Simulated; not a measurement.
System: rock-salt LiBr. Method: r²SCAN+SOC (PAW).

Settings: plane-wave cutoff 560 eV, 10×10×10 k mesh, Fermi–Dirac smearing 0.01 eV, PAW data made under PBE.

The cell has the measured lattice: a = b = c = 5.5010 Å, α = β = γ = 90.00°.

**Question.** Give the computed band gap.

**Answer.** 
band gap: 5.65 eV (direct)

Measured, for comparison: band gap 7.6 eV (temperature not stated, not corrected to a static lattice; as tabulated in Abedi et al. (2022), arXiv:2211.14644). Computed (rounded) less measured: band gap -1.95 eV.

Note: cell and atoms aren't relaxed at this level (pressure -0.3 GPa).

Computed values are for the static lattice.
